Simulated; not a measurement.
hcp Ru, relaxed (plane waves) with several density functionals, some with a dispersion correction (D3, D4) or nonlocal correlation (rVV10). Each gives its own volume and its own bulk modulus:

```json
[
 {"level": "PBEsol-D3(BJ)", "V0 (Å³/atom)": "13.044", "bulk modulus B0 (GPa)": "367.1", "ln V0": "2.5683", "ln B0": "5.9056"},
 {"level": "LDA", "V0 (Å³/atom)": "13.087", "bulk modulus B0 (GPa)": "365.9", "ln V0": "2.5716", "ln B0": "5.9024"},
 {"level": "PBEsol", "V0 (Å³/atom)": "13.321", "bulk modulus B0 (GPa)": "346.2", "ln V0": "2.5893", "ln B0": "5.8470"},
 {"level": "r²SCAN+rVV10", "V0 (Å³/atom)": "13.390", "bulk modulus B0 (GPa)": "347.1", "ln V0": "2.5945", "ln B0": "5.8496"},
 {"level": "PBE-D4", "V0 (Å³/atom)": "13.520", "bulk modulus B0 (GPa)": "328.8", "ln V0": "2.6042", "ln B0": "5.7954"},
 {"level": "rVV10", "V0 (Å³/atom)": "14.131", "bulk modulus B0 (GPa)": "295.1", "ln V0": "2.6484", "ln B0": "5.6873"}
]
```

Task: Fit a straight line to ln B0 against ln V0. What does it predict for r²SCAN, whose volume is 13.494 Å³/atom?

Result: With x = ln V0 and y = ln B0: means 2.59605 and 5.83122; Σ(Δx Δy) = -0.01177, Σ(Δx²) = 0.004223, so the slope is -2.79. At x = 2.6022 the line gives y = 5.83122 + (-2.79) × (2.6022 − 2.59605) = 5.8141, or 335.0 GPa. The run with r²SCAN gives 337.2 GPa, +0.7 % from the line. The rows used scatter about it by up to 1.4 %, while the largest value lies 24 % above the smallest.

Measured: 318 GPa (measured, zero-point energy and finite temperature contributions removed, our sources range from 318 to 336; as tabulated in doi:10.1021/acs.jctc.3c00612).

The program's density-functional and Hartree–Fock values are scalar-relativistic unless marked +SOC, with PAW data made under PBE.

The program is a quantum-chemistry and plane-wave code.
